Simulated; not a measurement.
# AlSiH (triplet): trial inputs and their diagnosis at scale of all distances = 1.000

2 inputs are run for AlSiH (triplet) as typed; the log has to tell whether the result can be used and what must change.

Method: the settings change from run to run; program: unnamed code, Gaussian basis.

16 further runs of the same task are left out: 15 that didn't finish, 1 set aside as unsound or not needed.

## (1) What is computed

The geometry derives from a PBE0/def2-TZVP stationary point (not a proven minimum). All distances are scaled together.

3 atoms, charge 0, spin multiplicity 3.

Atoms are counted from 1 here; the program's logs count them from 0.

Bond lengths: Si1–Al2 2.390 Å, Si1–H3 1.598 Å. Angles: Al2–Si1–H3 57.3°.

## (2) Input 1

The input, in.yaml:

```yaml
crystal:
  periodic: [false, false, false]
  atoms:
    - {symbol: Si, position_ang: [0.050000, -0.011793, -1.224879]}
    - {symbol: Al, position_ang: [0.000000, -0.011793, -1.224879]}
    - {symbol: H, position_ang: [0.000000, 1.317723, 0.315431]}
basis:
  gaussian: {orbitals: 6-31G, point_charges: [{charge: 0.50, position_ang: [4.665, 0.850, -0.255]}]}
magnetization: {spin_polarized: false, initial_magnetization: 2}
hamiltonian: {pseudopotentials: {relativity: none}}
correlation: {active_space: {window: {electrons: 2, orbitals: 6}, fixed_orbitals: true}}
output: {forces: true}
```

Started as:

```
dft run in.yaml --threads 1 --pin off --events-out ev --progress --plain --max-ram 2393MiB
```

Output, cut to the lines that bear on the results:

```text
Functional definition: HF
  name "HF"
  cite "Fock, Z. Phys. 61, 126 (1930) doi:10.1007/BF01340294"
  parent pbe
[...]
320 factors; integrals over basis functions are off by at most 1.2e-4 eV
[...]
a density is far from that of the atoms, so the factors are made again for it
392 factors; integrals over basis functions are off by at most 6.3e-6 eV
[...]
mean field 25082.79137589 eV, 921.7755813372 hartree, gradient 5.2e-6 eV, S^2 2.000000; 6 other end points of the search recorded, 0 dependent functions left out
reference 25082.79137589 eV, 921.7755813372 hartree; 15, 13 occupied and 13, 15 virtual orbitals, 392 factors
state 25082.79137588 eV, 921.7755813370 hartree
[...]
Total energy: 25082.79137588 eV, 921.7755813370 hartree
Atom 0 at     0.050000    -0.011793    -1.224879 Å, force 1010358.994960    -1.435209    -1.613694 eV/Å
Atom 1 at     0.000000    -0.011793    -1.224879 Å, force -1010358.902640     1.168241     1.304348 eV/Å
Atom 2 at     0.000000     1.317723     0.315431 Å, force    -0.081247     0.276787     0.321179 eV/Å
Dipole moment:    -0.643844    -0.012642    -0.010299 e Å
```

Wall time 1.9 s (1 thread of Intel Xeon Platinum 8488C, shared host).

**Diagnosis.** The run converged, which proves nothing about the input. One atom lies on top of another. The shortest distance is 0.05 Å, against 1.60 Å in the geometry of step 1. Its energy belongs to another geometry. To mend it, restore its position.

## (3) Input 2

The input, in.yaml:

```yaml
crystal:
  periodic: [false, false, false]
  atoms:
    - {symbol: Si, position_ang: [0.000000, -0.035961, 1.165412]}
    - {symbol: Al, position_ang: [0.000000, -0.011793, -1.224879]}
    - {symbol: H, position_ang: [0.000000, 1.317723, 0.315431]}
basis:
  gaussian: {orbitals: 6-31G}
magnetization: {spin_polarized: false, initial_magnetization: 2}
correlation: {active_space: {window: {electrons: 4, orbitals: 4}, states: [{multiplicity: 3, irrep: 12, weights: [1]}]}}
```

Launched as before.

Output:

```text
Functional definition: HF
  name "HF"
  cite "Fock, Z. Phys. 61, 126 (1930) doi:10.1007/BF01340294"
  parent pbe
  exchange = exact_x
  correlation = 0
the irreps are read with x along [0.000, 1.000, 0.000], y along [0.000, 0.000, 1.000] and z along [1.000, 0.000, 0.000] of the geometry given
566 factors; integrals over basis functions are off by at most 1.2e-7 eV
mean field evaluation 1: about -14456.5621 eV, gradient 5.3e0 eV
mean field evaluation 2: about -14456.5653 eV, gradient 5.3e0 eV
mean field evaluation 4: about -14456.8739 eV, gradient 1.2e0 eV
mean field evaluation 8: about -14456.9083 eV, gradient 4.7e-2 eV
mean field evaluation 16: about -14456.8825 eV, gradient 5.6e-1 eV
mean field -14456.90833359 eV, -531.2815820149 hartree, gradient 2.9e-6 eV, S^2 2.000000; 2 other end points of the search recorded, 0 dependent functions left out
reference -14456.90833359 eV, -531.2815820149 hartree; 15, 13 occupied and 13, 15 virtual orbitals, 566 factors
Error: the irrep 12 is not accepted for these orbitals, which take A', A'', or 1 to 2
```

Wall time 0.61 s (1 thread of Intel Xeon Platinum 8488C, shared host).

Diagnosis: The run stopped with an error. The symmetry label isn't in the molecule's group. To mend it, name an irrep that the log lists.

## (4) How the runs ended

```csv
input,level,ended,cause,time
1,"CASCI(2,6)/6-31G",converged,one atom lies on top of another,1.9 s
2,"CASSCF(4,4)/6-31G",stopped by an error,the symmetry label isn't in the molecule's group,0.61 s
```

1 converged, 1 stopped by an error. The input that converges on a wrong geometry or spin is the dangerous one: no error points at it, so geometry and ⟨S²⟩ have to be checked.
